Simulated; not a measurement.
System: fcc Au. Method: LDA (PAW).

Settings: plane-wave cutoff 520 eV, 28×28×28 k mesh, Fermi–Dirac smearing of a width set by the program, scalar-relativistic PAW data made under PBE.

Computed at the level's own relaxed cell.

Elastic tensor (GPa, Voigt notation, ions relaxed):

```
  215.7   183.6   183.6     0.0     0.0     0.0
  183.6   215.7   183.6     0.0     0.0     0.0
  183.6   183.6   215.7     0.0     0.0     0.0
    0.0     0.0     0.0    40.9     0.0     0.0
    0.0     0.0     0.0     0.0    40.9     0.0
    0.0     0.0     0.0     0.0     0.0    40.9
```

Worked from these constants: the tetragonal shear constant is C′ = (C11 − C12)/2 = 16.0 GPa against C44 = 40.9 GPa, so the tetragonal shear is the softer. The Zener ratio C44/C′ is 2.56 (1 for an isotropic solid), and the Cauchy pressure C12 − C44 is 142.7 GPa. With C11 + 2C12 = 582.9 GPa all three Born conditions hold; they don't test modes at the zone boundary.

Measured, for comparison: elastic constant C11 202 GPa, elastic constant C12 170 GPa, elastic constant C44 45.4 GPa (0 K, extrapolated to 0 K; zero-point effects included; as tabulated in Malica and Corso (2021), arXiv:2109.00459). Computed (rounded) less measured: elastic constant C11 +7 %, elastic constant C12 +8 %, elastic constant C44 -10 %.

Spin–orbit coupling is not included; it can shift volumes and moduli of such heavy elements.

The computed numbers hold no vibrational or temperature effects.

The program is a first-principles code.
